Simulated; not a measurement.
**Data sheet: MgSe (DFT)**

MgSe:
```cif
data_MgSe
_chemical_formula_sum 'Mg1 Se1'
_space_group_name_H-M_alt 'P 1'
_space_group_IT_number 1
_cell_length_a 3.86470
_cell_length_b 3.86470
_cell_length_c 3.86470
_cell_angle_alpha 60.000
_cell_angle_beta 60.000
_cell_angle_gamma 60.000
loop_
_space_group_symop_operation_xyz
  'x, y, z'
loop_
_atom_site_label
_atom_site_type_symbol
_atom_site_fract_x
_atom_site_fract_y
_atom_site_fract_z
_atom_site_occupancy
Mg1 Mg 0.50000 0.50000 0.50000 1
Se1 Se 0.00000 0.00000 0.00000 1
```

Space group Fm-3m (No. 225), rock salt; conventional cell a = b = c = 5.466 Å, α = β = γ = 90.00°.

Method: HSE06 in a plane-wave PAW code. The cell and atoms are relaxed at this level. Other levels are named where they apply.

**Cell and energy**

- Volume per atom = 20.41 Å³
- Density = 4.20 g/cm³

**Electronic structure**

Band gap: 2.66 eV (indirect)
Valence-band maximum: at Γ
Conduction-band minimum: at X (3 equivalent valleys)
Smallest direct gap on the standard path: 3.55 eV
Gap with spin–orbit coupling: 2.51 eV (at the special points and the edges found without it)

**Mechanics**

- Bulk modulus (Birch–Murnaghan fit) = 66.2 GPa
- Pressure derivative B′ = 4.1

**Charges**

- Bader charges: Mg +1.68, Se -1.68 e

Measured values beside these (the calculation is for a static lattice, so differences also hold thermal and zero-point effects unless the basis says static lattice):

```tsv
quantity	measured	HSE06	basis and source
a (Å)	5.460	5.466	room temperature; as given in M J Lucero, T M Henderson, G E Scuseria, Journal of Physics Condensed Matter (2012), arXiv:1111.4515
```

The cell was relaxed with HSE06 under the symmetry of its start. The hybrid was solved on a coarse mesh, the path and, where they were found, the r²SCAN edge points; its band edges are the extreme levels among these. Scalar-relativistic: spin–orbit coupling is off unless named, which matters more the heavier the elements.

Potentials: the later of the program's two PAW sets.
